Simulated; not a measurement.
MgS (rock salt): measured values beside static-lattice DFT from the program (plane waves, PAW), each functional on its own relaxed cell.

Basis and source of the measured values:
- a, V, B₀: static lattice; 0 K; corrected for zero-point motion; as given in Tamar Goldzak, Xiao Wang, Hong-Zhou Ye et al., The Journal of Chemical Physics (2022), arXiv:2208.04865
- ω_TO: temperature not stated; as given in Artem Chmeruk, Maribel Núñez-Valdez, Applied Physics A (2023), arXiv:2212.11645
- ΔH_f: room temperature; 298 K; as given in Yubo Zhang, Daniil A. Kitchaev, Julia Yang et al., npj Computational Materials (2018), doi:10.1038/s41524-018-0065-z

```csv
quantity,measured,HSE06,LDA,PBE,PBEsol,r²SCAN
a (Å),…,5.194,5.129,5.230,5.182,5.205
V (Å³/atom),…,17.52,16.87,17.88,17.39,17.63
B₀ (GPa),…,80.0,83.1,73.9,78.1,79.8
ω_TO (cm⁻¹),…,–,252,–,243,237
ΔH_f (eV/atom),…,–,-1.54,-1.44,-1.49,-1.67
```

What belongs in the gaps?


- a (Å), measured: 5.188
- V (Å³/atom), measured: 17.45
- B₀ (GPa), measured: 81.0
- ω_TO (cm⁻¹), measured: 240
- ΔH_f (eV/atom), measured: -1.79

Errors where the measurement is reduced to the static lattice: a: HSE06 0.1 %, LDA -1.1 %, PBE 0.8 %, PBEsol -0.1 %, r²SCAN 0.3 %; V: HSE06 0.4 %, LDA -3.3 %, PBE 2.4 %, PBEsol -0.4 %, r²SCAN 1.0 %; B₀: HSE06 -1.3 %, LDA 2.6 %, PBE -8.8 %, PBEsol -3.6 %, r²SCAN -1.5 %.

Where the basis is not the static lattice, differences also hold thermal and zero-point effects, which the calculations leave out.

All cells were relaxed under the symmetry of their starts (and spin orders); stability against distortions was not tested throughout.

Potentials: the earlier of the program's two PAW sets. The files were generated under PBE; for other functionals the program regenerates the frozen cores, and for LDA and PBEsol the local potential too.

The program is a plane-wave DFT code.

Formation energies count from the lowest solids of the elements computed at the same level, not from gases.
